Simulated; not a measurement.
Input:

Input:
```yaml
crystal:
  lattice:
    - [0.0, 3.2249652001, 3.2249652001]
    - [3.2249652001, 0.0, 3.2249652001]
    - [3.2249652001, 3.2249652001, 0.0]
  atoms:
    - { symbol: In, position: [0.0, 0.0, 0.0] }
    - { symbol: Sb, position: [0.75, 0.75, 0.75] }
kpoints:
  mp_grid: { grid: [11, 11, 11] }
hamiltonian:
  xc: lda
  pseudopotentials: { paw: { folder: ./paw }, kind: paw }
scf:
  occupations: { method: fermi_dirac, width: 0.1 }
phonons:
  method: dfpt
  response_accuracy: low
  eigenvectors: true
  rigid_motions: translations
```

Output (shortened):

```
zone centre: on kpoints.mp_grid the ground state, and the responses unless they are solved on pairs of k-points, stand on 126 of the mesh's 1331 k-points, …
Pseudopotentials: kind: paw
Pseudopotential: In, paw, valence charge 13
Pseudopotential: Sb, paw, valence charge 15
Functional definition: SPW92
Crystal: 2 atoms, lattice volume = 67.082 Å³
Basis set: ecut = 420 eV, 1363 PW (Γ), exchange–correlation on 64×64×64 points (8 copies of the dense FFT grid, shifted against one another)
Bands: 18, of which v1, the nominal top of the filled ones, is band 14 counted from 1 (13 counted from 0)
Symmetry: 24 space group operations
k-points: 126 of 1331 (irreducible under 8 space group operations, time reversal used)
PAW frozen core: In, regenerated for the run's functional, and the local potential with it
PAW frozen core: Sb, regenerated for the run's functional, and the local potential with it
Initial density: superposition of atomic densities (chi_scale 0.1, normalization cell, long waves kept (reshape's long-wave potential 0.00 eV rms))
Initial wavefunctions: pseudopotential atomic-orbital guess
Eigensolver: davidson
Functional: x = slater, c = lda
SCF iter   1: F=—  HF=-11793.367194 eV  |F-HF|=—  |Δ(HF+E_count)|=         —  Δρ=2.17e-2  dr2=3.03e-1  ethr=3.10e-3  ⟨swp⟩=6.0  Hψ=12433  notcnv=0
all-band conjugate gradients solve this SCF's bands
preconditioner: auto → none
SCF iter   2: F=—  HF=-11793.283537 eV  |F-HF|=—  |Δ(HF+E_count)|=   8.37e-2  Δρ=9.79e-3  dr2=5.39e-2  ethr=1.08e-3  ⟨swp⟩=2.6  Hψ=4669  notcnv=0
SCF iter   3: F=—  HF=-11793.274380 eV  |F-HF|=—  |Δ(HF+E_count)|=   9.16e-3  Δρ=9.21e-4  dr2=5.09e-4  ethr=1.92e-4  ⟨swp⟩=2.0  Hψ=2976  notcnv=0
SCF iter   4: F=—  HF=-11793.274396 eV  |F-HF|=—  |Δ(HF+E_count)|=   1.53e-5  Δρ=4.95e-4  dr2=8.20e-5  ethr=1.82e-6  ⟨swp⟩=2.2  Hψ=4111  notcnv=0
SCF iter   5: F=—  HF=-11793.274376 eV  |F-HF|=—  |Δ(HF+E_count)|=   1.97e-5  Δρ=9.61e-5  dr2=4.94e-6  ethr=2.93e-7  ⟨swp⟩=2.0  Hψ=3162  notcnv=0
SCF iter   6: F=—  HF=-11793.274378 eV  |F-HF|=—  |Δ(HF+E_count)|=   2.38e-6  Δρ=1.94e-5  dr2=4.96e-7  ethr=1.77e-8  ⟨swp⟩=2.0  Hψ=4034  notcnv=0
SCF iter   7: F=—  HF=-11793.274378 eV  |F-HF|=—  |Δ(HF+E_count)|=   3.69e-7  Δρ=3.07e-6  dr2=1.05e-8  ethr=1.77e-9  ⟨swp⟩=3.0  Hψ=4105  notcnv=0
SCF iter   8: F=—  HF=-11793.274378 eV  |F-HF|=—  |Δ(HF+E_count)|=   3.88e-9  Δρ=5.66e-7  dr2=1.64e-10  ethr=3.74e-11  ⟨swp⟩=2.0  Hψ=4033  notcnv=0
SCF iter   9: F=-11793.274378 eV  HF=-11793.274378 eV  |F-HF|=0.00e0  |Δ(HF+E_count)|=  7.09e-11  Δρ=8.69e-8  dr2=4.06e-12  ethr=1.00e-12  ⟨swp⟩=7.2  Hψ=11193  notcnv=0
SCF 1 converged in 9 iterations: F = -11793.274378 eV  dr2 = 4.06e-12
DFPT response loops at Γ: preconditioner auto → Kerker (q_TF=auto, 2.359 Å⁻¹) (partly filled bands, converged f_vac=0.093) …
SCF converged after 9 iterations
Free energy (F): -11793.274378 eV
Harris-Foulkes:  -11793.274378 eV  (|F-HF|=0.00e0)
Internal energy: -11793.272610 eV  (E = F + TS)
E sigma→0 (E₀):  -11793.273494 eV
Entropy (-TS):   -0.001768 eV (-0.884 meV/atom)
Fermi energy:    7.543569 eV
--- Per-component energies (eV) ---
  E_band       = -261.096754
  E_kinetic    = 385.044609
  E_local      = -3115.994682  (includes V_loc(G=0)·N_el)
  E_nonlocal   = 725.123620
  E_hartree    = 1284.055207
  E_xc         = -240.355598
  E_vxc        = -181.596216  (∫ρ·V_xc dr)
  E_paw        = -8466.413799  (= ΣΔE_a)
  E_vpaw       = -641.784757  (= ΣTr[D̂ρ^β])
  E_aug_tail   = 0.000181  (compensation charges beyond the density's cutoff)
  E_ewald      = -2365.575493
  E_core_change = 0.843345  (= ΣΔE_core)
  E_smearing   = -0.001768  (= −TS)
  E_closure    = 0.000000  (closes the sum)
  Σ components = -11793.274378   (vs F -11793.274378, Δ=0.00e0)
  [band-id]    e_kinetic+e_local+e_nonlocal+2·e_hartree+e_vxc+e_vpaw+e_augmentation_tail = -261.096832   (vs E_band -261.096754, Δ=-7.84e-5)
--- Band table (eV; the first three rows and the last of 126) ---
  k-point 0: bands = ["-21.1634", "-21.1634", "-21.1634", "-21.1449", "-21.1449", "-7.2042", "-7.2042", "-7.2042", "-7.1134", "-7.1134", "-3.5228", "7.0152", "7.3618", "7.3618", "7.3618", "10.2950", "10.2950", "10.2950"]
  k-point 1: bands = ["-21.1633", "-21.1633", "-21.1633", "-21.1448", "-21.1448", "-7.2087", "-7.2023", "-7.2023", "-7.1136", "-7.1136", "-3.4458", "5.9170", "7.2403", "7.2403", "8.0722", "10.4493", "10.4623", "10.4623"]
  k-point 2: bands = ["-21.1634", "-21.1630", "-21.1630", "-21.1447", "-21.1447", "-7.2205", "-7.1973", "-7.1973", "-7.1140", "-7.1140", "-3.2221", "4.5931", "6.9676", "6.9676", "8.2423", "10.8185", "10.8185", "11.1879"]
  k-point 125: bands = ["-21.1633", "-21.1627", "-21.1611", "-21.1448", "-21.1435", "-7.2805", "-7.1709", "-7.1603", "-7.1236", "-7.1127", "-1.5005", "1.4633", "4.2886", "4.7996", "10.3640", "11.3382", "11.8728", "12.4875"]
  band table: 18 of 18 bands, residual norms ≤ 1.0e-3 eV
--- Phonons (Γ-DFPT): 2 representative perturbations + reference, on 126 of 1331 k-points (Σ response iterations 4) ---
  k mesh reduced under 8 symmetry operations, with k and −k counted as one. Each operation leaves every solved displacement unchanged or reverses it
  ASR residual: 2.418e-4 → 0.000e0 eV/Å²; symmetrization residual: 2.182e-4 eV/Å²
  ASR residual per site (eV/Å²): 9.36e-5 2.42e-4
  Γ frequencies (cm⁻¹): 0.00 0.00 0.00 178.02 178.02 178.02
  non-analytic LO–TO correction: not included (Born effective charges unavailable; polar crystals: no LO–TO splitting at Γ)
```

Cost: around 40 core-seconds (rough) on shared cores.

Space group F-43m (zinc blende). Symmetry was held in the LDA relaxation; of distortions, only those at the zone centre were tested. The measured gap is 0.26 eV (E0, Γ; static lattice; as given in arXiv:2302.06325), which this level misses. As this level gives no gap, phonon frequencies hold no LO–TO term and depend on the k-mesh and smearing (Fermi–Dirac, 0.1 eV here). Scalar-relativistic: spin–orbit coupling is off unless named, which matters more the heavier the elements.

Potentials: the earlier of the program's two PAW sets. The files were generated under PBE; for other functionals the program regenerates the frozen cores, and for LDA and PBEsol the local potential too.

The program is a plane-wave DFT code.
